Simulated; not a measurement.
# FH₃NSi−: functionals against CCSD(T) at one geometry

Aim: energy, forces and dipole at a structure displaced at random from a GFN2-xTB minimum, from CCSD(T) and from density functionals.

Computed with an electronic-structure code, Gaussian basis. Level: single points in def2-TZVPPD.

Correlated methods freeze the cores. B3LYP uses VWN-RPA correlation.

## Step 1: The system as given

SMILES `[NH-][SiH2]F`, 6 atoms, charge -1, spin multiplicity 1.

Atoms are counted from 1 here; the program's logs count them from 0.

Bond lengths: N1–Si2 1.571 Å, N1–H4 0.915 Å, Si2–F3 1.664 Å, Si2–H5 1.327 Å, Si2–H6 1.444 Å. Angles: Si2–N1–H4 115.3°, N1–Si2–F3 117.2°, N1–Si2–H5 138.9°, N1–Si2–H6 102.0°, F3–Si2–H5 87.8°, F3–Si2–H6 92.9°, H5–Si2–H6 109.1°.

Coordinates:

```xyz
6
FH3NSi
N    -1.2427    0.0647   -0.3181
Si    0.2867    0.1928    0.0180
F     0.9647   -1.0110    0.9455
H    -1.4541   -0.5751   -0.9378
H     1.4471    0.2844   -0.6201
H     0.2742    1.1316    1.1155
```

## Step 2: CCSD(T)/def2-TZVPPD

run/in.yaml

```yaml
crystal:
  periodic: [false, false, false]
  atoms:
    - {symbol: N, position_ang: [-1.242700, 0.064700, -0.318100]}
    - {symbol: Si, position_ang: [0.286700, 0.192800, 0.018000]}
    - {symbol: F, position_ang: [0.964700, -1.011000, 0.945500]}
    - {symbol: H, position_ang: [-1.454100, -0.575100, -0.937800]}
    - {symbol: H, position_ang: [1.447100, 0.284400, -0.620100]}
    - {symbol: H, position_ang: [0.274200, 1.131600, 1.115500]}
basis:
  gaussian: {orbitals: "def2-TZVPPD.json"}
total_charge: -1
correlation: {method: ccsd_t}
output: {forces: true}
```

The basis file named in the input lies beside it (Basis Set Exchange, JSON).

No record of the launch command was kept for these runs.

Log, cut to the lines that bear on the results:

```text
Functional definition: HF
  name "HF"
  cite "Fock, Z. Phys. 61, 126 (1930) doi:10.1007/BF01340294"
  parent pbe
[...]
1034 factors; integrals over basis functions are off by at most 1.3e-3 eV
[...]
mean field -12100.21369468 eV, -444.6746514600 hartree, gradient 2.0e-6 eV, S^2 0.000000; 0 other end points of the search recorded, 0 dependent functions left out
7 core orbitals not correlated: weight in the atoms' cores, before any rotation towards them, 1.000 or more for the frozen orbitals, at most 0.000 for the correlated occupied ones
reference -12100.21369468 eV, -444.6746514600 hartree; 10, 10 occupied and 159, 159 virtual orbitals, 1034 factors
second order -16.69238717 eV of doubles, -0.00000000 eV of singles
cycle   1  -16.64404084 eV  change    4.8e-2 eV  update   9.6e-2
[...]
cycle  11  -17.11431058 eV  change    1.9e-5 eV  update   6.2e-6
perturbative correction -0.62228614 eV, -0.0228685937 hartree
[...]
working
Total energy: -12117.95029139 eV, -445.3264593670 hartree
Atom 0 at    -1.242700     0.064700    -0.318100 Å, force    -1.450602     3.322693     2.054461 eV/Å
Atom 1 at     0.286700     0.192800     0.018000 Å, force    -0.486180    -0.370908     4.574223 eV/Å
Atom 2 at     0.964700    -1.011000     0.945500 Å, force     0.104544    -1.079953     0.262714 eV/Å
Atom 3 at    -1.454100    -0.575100    -0.937800 Å, force    -1.976467    -4.147125    -4.293715 eV/Å
Atom 4 at     1.447100     0.284400    -0.620100 Å, force     3.342960     0.805032    -3.147213 eV/Å
Atom 5 at     0.274200     1.131600     1.115500 Å, force     0.465746     1.470261     0.549530 eV/Å
Dipole moment:     0.472240    -0.227313    -0.202187 e Å
```

Wall time 1.8 min (4 threads, shared host); peak memory 3.1 GiB.

## Step 3: PBE0-D4/def2-TZVPPD

run/in.yaml, as its differences from that of step 2:

```diff
@@ -12,3 +12,3 @@
 total_charge: -1
-correlation: {method: ccsd_t}
-output: {forces: true}
+hamiltonian: {xc: pbe0, dispersion: d4}
+output: {forces: true, orbitals: {seedname: orbitals}}
```

Log, cut to the lines that bear on the results:

```text
Functional definition: PBE0
  name "PBE0"
  cite "Adamo & Barone, J. Chem. Phys. 110, 6158 (1999) doi:10.1063/1.478522"
  cite "Perdew, Burke & Ernzerhof, Phys. Rev. Lett. 77, 3865 (1996) doi:10.1103/PhysRevLett.77.3865"
[... 1 set-up line as earlier in the session ...]
[...]
875 factors; their error is unknown
[...]
mean field -12129.13671505 eV, -445.7375528539 hartree, gradient 6.6e-5 eV, S^2 0.000000; 0 other end points of the search recorded, 0 dependent functions left out
[...]
reference -12129.13675027 eV, -445.7375541483 hartree; 17, 17 occupied and 159, 159 virtual orbitals, 875 factors
Total energy: -12129.22474325 eV, -445.7407878306 hartree
Atom 0 at    -1.242700     0.064700    -0.318100 Å, force    -1.059719     3.302846     2.114725 eV/Å
Atom 1 at     0.286700     0.192800     0.018000 Å, force    -0.967621    -0.457771     4.402767 eV/Å
Atom 2 at     0.964700    -1.011000     0.945500 Å, force     0.104132    -1.029633     0.230770 eV/Å
Atom 3 at    -1.454100    -0.575100    -0.937800 Å, force    -1.956026    -4.091278    -4.231361 eV/Å
Atom 4 at     1.447100     0.284400    -0.620100 Å, force     3.429685     0.771113    -3.148090 eV/Å
Atom 5 at     0.274200     1.131600     1.115500 Å, force     0.449549     1.504723     0.631189 eV/Å
Dipole moment:     0.459565    -0.231256    -0.201815 e Å
```

It took 1.7 s on 4 threads, shared host; peak memory 0.33 GiB.

## Step 4: wB97M-V/def2-TZVPPD

run/in.yaml, as its differences from that of step 3:

```diff
@@ -12,3 +12,3 @@
 total_charge: -1
-hamiltonian: {xc: pbe0, dispersion: d4}
-output: {forces: true, orbitals: {seedname: orbitals}}
+hamiltonian: {xc: {name: wB97M-V}}
+output: {forces: true}
```

Log, cut to the lines that bear on the results:

```text
Functional definition: wB97M-V
  name "wB97M-V"
  cite "Mardirossian & Head-Gordon, J. Chem. Phys. 144, 214110 (2016) doi:10.1063/1.4952647"
  cite "Becke, J. Chem. Phys. 107, 8554 (1997) doi:10.1063/1.475007"
  cite "Vydrov & Van Voorhis, J. Chem. Phys. 133, 244103 (2010) doi:10.1063/1.3521275"
  # Of w^i u^j: cxij and so on, Table III.
[...]
  gx(w, u) = 1 - cx + cx01*u + cx10*w
  gss(w, u) = css00 + css04*u^4 + css10*w + css20*w^2 + css43*w^4*u^3
  gos(w, u) = cos00 + cos10*w + (cos20 + cos21*u)*w^2 + (cos60 + cos61*u)*w^6
[...]
      + integral(e_c_pw_mod_opposite_spin*gos(b97_w_opposite, b97_u_opposite)) + vv10(b, c)
863 factors; their error is unknown
239 factors; integrals over basis functions are off by at most 2.0e-5 eV
[...]
mean field -12135.12269616 eV, -445.9575336022 hartree, gradient 3.6e-5 eV, S^2 0.000000; 0 other end points of the search recorded, 0 dependent functions left out
[...]
reference -12135.12275218 eV, -445.9575356610 hartree; 17, 17 occupied and 159, 159 virtual orbitals, 863 factors
Total energy: -12135.12275218 eV, -445.9575356610 hartree
Atom 0 at    -1.242700     0.064700    -0.318100 Å, force    -1.066637     3.259203     2.042083 eV/Å
Atom 1 at     0.286700     0.192800     0.018000 Å, force    -0.857624    -0.273895     4.409785 eV/Å
Atom 2 at     0.964700    -1.011000     0.945500 Å, force     0.143289    -1.121216     0.291003 eV/Å
Atom 3 at    -1.454100    -0.575100    -0.937800 Å, force    -1.950835    -4.063468    -4.194453 eV/Å
Atom 4 at     1.447100     0.284400    -0.620100 Å, force     3.268250     0.763381    -3.093533 eV/Å
Atom 5 at     0.274200     1.131600     1.115500 Å, force     0.463558     1.435994     0.545115 eV/Å
Dipole moment:     0.481104    -0.234958    -0.213513 e Å
```

It took 5.5 s on 4 threads, shared host; peak memory 0.43 GiB.

## Step 5: r2SCAN-D4/def2-TZVPPD

run/in.yaml, as its differences from that of step 4:

```diff
@@ -12,3 +12,3 @@
 total_charge: -1
-hamiltonian: {xc: {name: wB97M-V}}
+hamiltonian: {xc: r2scan, dispersion: d4}
 output: {forces: true}
```

The log in run was not kept; the run's report gives a total energy of -12134.271453 eV.

It took 2.4 s on 4 threads, shared host; peak memory 0.2 GiB.

## Step 6: PBE-D4/def2-TZVPPD

run/in.yaml, as its differences from that of step 5:

```diff
@@ -12,3 +12,3 @@
 total_charge: -1
-hamiltonian: {xc: r2scan, dispersion: d4}
+hamiltonian: {xc: pbe, dispersion: d4}
 output: {forces: true}
```

The log in run was not kept; the run's report gives a total energy of -12128.427510 eV.

It took 1.1 s on 4 threads, shared host; peak memory 0.18 GiB.

## Step 7: BLYP-D4/def2-TZVPPD

run/in.yaml, as its differences from that of step 6:

```diff
@@ -12,3 +12,3 @@
 total_charge: -1
-hamiltonian: {xc: pbe, dispersion: d4}
+hamiltonian: {xc: {name: BLYP}, dispersion: d4}
 output: {forces: true}
```

The log in run was not kept; the run's report gives a total energy of -12136.427724 eV.

It took 1.4 s on 4 threads, shared host; peak memory 0.18 GiB.

## Step 8: B3LYP-D4/def2-TZVPPD

run/in.yaml, as its differences from that of step 7:

```diff
@@ -12,3 +12,3 @@
 total_charge: -1
-hamiltonian: {xc: {name: BLYP}, dispersion: d4}
+hamiltonian: {xc: {name: B3LYP}, dispersion: d4}
 output: {forces: true}
```

The log in run was not kept; the run's report gives a total energy of -12137.885336 eV.

It took 1.6 s on 4 threads, shared host; peak memory 0.33 GiB.

## Step 9: Side by side

```
   method  RMS force component (eV/Å)  RMS error against CCSD(T) (eV/Å)  angle to CCSD(T) forces (°)
  CCSD(T)                       2.402                         reference                    reference
  PBE0-D4                       2.378                             0.159                          3.8
  wB97M-V                       2.344                             0.141                          3.1
r2SCAN-D4                       2.378                             0.126                          3.0
   PBE-D4                       2.457                             0.231                          5.3
  BLYP-D4                       2.414                             0.230                          5.5
 B3LYP-D4                       2.341                             0.135                          2.9
```

Cost and force error (times from a shared host):

```
   method     time  RMS force error (eV/Å)
  CCSD(T)  1.8 min                       0
  PBE0-D4    1.7 s                   0.159
  wB97M-V    5.5 s                   0.141
r2SCAN-D4    2.4 s                   0.126
   PBE-D4    1.1 s                   0.231
  BLYP-D4    1.4 s                   0.230
 B3LYP-D4    1.6 s                   0.135
```

## Step 10: What came out

| quantity | value |
| --- | --- |
| RMS force component | 2.341 to 2.457 eV/Å over the methods |
| RMS force error | PBE0-D4 0.159, wB97M-V 0.141, r2SCAN-D4 0.126, PBE-D4 0.231, BLYP-D4 0.230, B3LYP-D4 0.135 eV/Å |
| HOMO and LUMO, PBE0-D4 | -1.00 and 4.47 eV |
| T1 diagnostic | 0.014 |

**Reading.** On forces the order runs from r2SCAN-D4 to PBE-D4. Frozen-core CCSD(T) forces in triple zeta carry basis errors of their own, and this is one geometry, so small gaps rank nothing.
